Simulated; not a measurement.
# NH₄+ (singlet): the correlation ladder at scale of all distances = 1.965, cc-pVDZ, part 2 of 2

Gaussian basis; cc-pVDZ, core rule «outside noble gas», up to 1 orbitals frozen.

## (11) CASSCF and MRCISD+Q, 8 electrons in 8 orbitals

Contents of in.yaml:

```yaml
crystal:
  periodic: [false, false, false]
  atoms:
    - {symbol: N, position_ang: [0.000000, 0.000000, 0.000000]}
    - {symbol: H, position_ang: [1.160024, 1.163874, 1.159770]}
    - {symbol: H, position_ang: [-1.165090, -1.155904, 1.162659]}
    - {symbol: H, position_ang: [-1.157351, 1.158559, -1.167734]}
    - {symbol: H, position_ang: [1.162417, -1.166529, -1.154695]}
basis:
  gaussian: {orbitals: cc-pVDZ}
total_charge: 1
correlation: {method: fic_mrcisd_q, electrons: outside_noble_gas, active_space: {window: {electrons: 8, orbitals: 8}, shells: [{species: H, l: s, shell: 1}, {species: "N", l: s, shell: 2}, {species: "N", l: p, shell: 2}]}}
```

On the command line:

```sh
> dft run in.yaml --threads 1 --pin off --events-out ev --progress --plain --max-ram 2393MiB
```

Log, cut to the lines that bear on the results:

```text
Functional definition: HF
  name "HF"
  cite "Fock, Z. Phys. 61, 126 (1930) doi:10.1007/BF01340294"
  parent pbe
[...]
601 factors; integrals over basis functions are off by at most 1.7e-7 eV
[...]
mean field -1518.11157025 eV, -55.7895711937 hartree, gradient 2.4e-6 eV, S^2 0.000000; 5 other end points of the search recorded, 0 dependent functions left out; unrestricted orbitals would lower it
reference -1518.11157025 eV, -55.7895711937 hartree; 5, 5 occupied and 29, 29 virtual orbitals, 601 factors
state -1525.82697253 eV, -56.0731069977 hartree
contracted CI cycle   1: correlation 0.00000000 eV, 0.0000000000 hartree, residual 1.38e1 eV
contracted CI cycle   2: correlation -2.17005050 eV, -0.0797478848 hartree, residual 2.32e0 eV
contracted CI cycle   3: correlation -2.23244900 eV, -0.0820409877 hartree, residual 4.05e-1 eV
contracted CI cycle   4: correlation -2.23453843 eV, -0.0821177728 hartree, residual 8.88e-2 eV
contracted CI cycle   5: correlation -2.23463807 eV, -0.0821214343 hartree, residual 2.12e-2 eV
contracted CI cycle   6: correlation -2.23464301 eV, -0.0821216160 hartree, residual 5.68e-3 eV
contracted CI cycle   7: correlation -2.23464338 eV, -0.0821216295 hartree, residual 1.20e-3 eV
state -1525.82697253 eV, -56.0731069977 hartree; corrected -1528.12778083 eV, -56.1576601431 hartree
Total energy: -1528.12778083 eV, -56.1576601431 hartree
Checks for a lower state left out: starts, orbital_swaps
```

It took 2.9 s on 1 thread of Intel Xeon Platinum 8375C at 2.90GHz, shared host.

From the report: 1,284 determinants; active occupations 1.95, 1.72, 1.72, 1.72, 0.23, 0.22, 0.22, 0.22.

## (12) CASSCF and NEVPT2, 8 electrons in 8 orbitals

in.yaml, as its differences from that of step 11:

```diff
@@ -11,2 +11,2 @@
 total_charge: 1
-correlation: {method: fic_mrcisd_q, electrons: outside_noble_gas, active_space: {window: {electrons: 8, orbitals: 8}, shells: [{species: H, l: s, shell: 1}, {species: "N", l: s, shell: 2}, {species: "N", l: p, shell: 2}]}}
+correlation: {method: sc_nevpt2, electrons: outside_noble_gas, active_space: {window: {electrons: 8, orbitals: 8}, shells: [{species: H, l: s, shell: 1}, {species: "N", l: s, shell: 2}, {species: "N", l: p, shell: 2}]}}
```

The command is unchanged.

Log, cut to the lines that bear on the results:

```text
Functional definition: HF
  name "HF"
  cite "Fock, Z. Phys. 61, 126 (1930) doi:10.1007/BF01340294"
  parent pbe
[...]
601 factors; integrals over basis functions are off by at most 1.7e-7 eV
[...]
mean field -1518.11157025 eV, -55.7895711937 hartree, gradient 2.4e-6 eV, S^2 0.000000; 5 other end points of the search recorded, 0 dependent functions left out; unrestricted orbitals would lower it
reference -1518.11157025 eV, -55.7895711937 hartree; 5, 5 occupied and 29, 29 virtual orbitals, 601 factors
state -1525.82697253 eV, -56.0731069977 hartree
state -1525.82697253 eV, -56.0731069977 hartree; corrected -1527.72926546 eV, -56.1430149737 hartree
Total energy: -1527.72926546 eV, -56.1430149737 hartree
Checks for a lower state left out: starts, orbital_swaps
```

Wall time 2.1 s (1 thread of Intel Xeon Platinum 8375C at 2.90GHz, shared host).

From the report: 1,284 determinants; active occupations 1.95, 1.72, 1.72, 1.72, 0.23, 0.22, 0.22, 0.22.

## (13) How many determinants matter

Natural occupations of the CASSCF valence state about the gap (report; correlated orbitals 1 to 8): 1.948, 1.719, 1.719, 1.719, 0.232, 0.221, 0.221, 0.221. The count of effectively unpaired electrons, Σ n²(2 − n)², is 1.34; a single determinant of this spin has 0.

## (14) Misses and costs

No level here is safe as a reference; RCCSDT(Q) serves as a yardstick only. Rows without a time come out of other runs: HF, MP2 and CCSD of CCSD(T), CCSDT of CCSDT(Q), CASSCF and MRCISD of the multireference runs.

Differences are taken before rounding.

```csv
method,energy from the lowest RHF (kcal/mol),from RCCSDT(Q) (kcal/mol),time
RHF,0.00,+233.11,
RMP2,-203.49,+29.62,
UMP2,-151.46,+81.65,
CISD,-179.24,+53.86,0.66 s
RCCSD,-212.55,+20.55,
UCCSD,-211.47,+21.64,
RCCSD(T),-231.32,+1.79,1 s
UCCSD(T),-226.74,+6.37,9.5 s
BCCD(T),-231.55,+1.55,1.1 s
RCCSDT,-230.22,+2.88,
UCCSDT,-230.67,+2.44,
RCCSDT(Q),-233.11,0,2.7 s
UCCSDT(Q),-235.15,-2.04,29 s
CASSCF pair,-45.15,+187.95,
NEVPT2 pair,-198.82,+34.29,0.54 s
MRCISD pair,-195.37,+37.74,
MRCISD+Q pair,-228.22,+4.88,0.81 s
CASSCF valence,-177.92,+55.18,
NEVPT2 valence,-221.79,+11.32,2.1 s
MRCISD valence,-229.45,+3.65,
MRCISD+Q valence,-230.98,+2.13,2.9 s
```

Among the levels timed on like hardware and quicker than the yardstick, those that no quicker one beats, quickest first: NEVPT2 pair (0.54 s, +34.29 kcal/mol); MRCISD+Q pair (0.81 s, +4.88 kcal/mol); RCCSD(T) (1 s, +1.79 kcal/mol); BCCD(T) (1.1 s, +1.55 kcal/mol).

Left out of the table: UHF (another determinant or state than the rows shown).


## (15) What came out

What follows sums up all 2 parts.

| quantity | value |
| --- | --- |
| RCCSDT(Q) below the RHF energy | -10.1085 eV |
| RMP2 from RCCSDT(Q) | +29.62 kcal/mol |
| UMP2 from RCCSDT(Q) | +81.65 kcal/mol |
| RCCSD from RCCSDT(Q) | +20.55 kcal/mol |
| RCCSD(T) from RCCSDT(Q) | +1.79 kcal/mol |
| UCCSD(T) from RCCSDT(Q) | +6.37 kcal/mol |
| UCCSDT(Q) from RCCSDT(Q) | -2.04 kcal/mol |
| NEVPT2 pair from RCCSDT(Q) | +34.29 kcal/mol |
| MRCISD+Q pair from RCCSDT(Q) | +4.88 kcal/mol |
| NEVPT2 valence from RCCSDT(Q) | +11.32 kcal/mol |
| T1 diagnostic | 0.038 |
| effectively unpaired electrons | 1.34 |

**Reading.** RCCSD(T) lands +1.79 kcal/mol from the yardstick (0.8 % of the correlation energy). CCSD(T) misses by +1.79 kcal/mol on the restricted determinant and by +6.37 kcal/mol on the unrestricted one; the two need not hold the same state or core. With 1.3 effectively unpaired electrons against 0 the state is strongly multireference. Coupled cluster took another determinant than the lowest Hartree-Fock one. Warnings: restricted reference is unstable; spin contamination; coupled cluster took another determinant than the lowest; large T1 diagnostic.
